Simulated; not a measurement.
Cu (fcc (Cu type)): measured values beside static-lattice DFT from the program (plane waves, PAW), each functional on its own relaxed cell.

Basis and source of the measured values:
- a, V: static lattice; 0 K; as given in Gábor I. Csonka, John P. Perdew, Adrienn Ruzsinszky et al., Physical Review B (2009), arXiv:0903.4037
- B₀: static lattice; 0 K; 0 K value with the zero-point phonon effect removed; as given in Daniel Mejia-Rodriguez, S. B. Trickey, Physical review. B. (2018), arXiv:1807.09216
- C11, C12, C44: 0 K or low temperature; 0 K; extrapolated to 0 K; zero-point effects included; as given in Cristiano Malica, Andrea Dal Corso, Journal of Physics Condensed Matter (2021), arXiv:2109.00459

```csv
quantity,measured,LDA,PBEsol
a (Å),3.595,3.518,3.563
V (Å³/atom),11.62,10.88,11.31
B₀ (GPa),144,188,168
C11 (GPa),176,232,210
C12 (GPa),125,166,147
C44 (GPa),81.8,98.9,93.8
```

Errors where the measurement is reduced to the static lattice: a: LDA -2.1 %, PBEsol -0.9 %; V: LDA -6.3 %, PBEsol -2.6 %; B₀: LDA 30.3 %, PBEsol 16.3 %.

Where the basis is not the static lattice, differences also hold thermal and zero-point effects, which the calculations leave out.

All cells were relaxed under the symmetry of their starts (and spin orders); stability against distortions was not tested throughout. Rows with no word on spin ran without spin polarisation.

Potentials: the earlier of the program's two PAW sets. The files were generated under PBE; for other functionals the program regenerates the frozen cores, and for LDA and PBEsol the local potential too.

The program is a plane-wave DFT code.
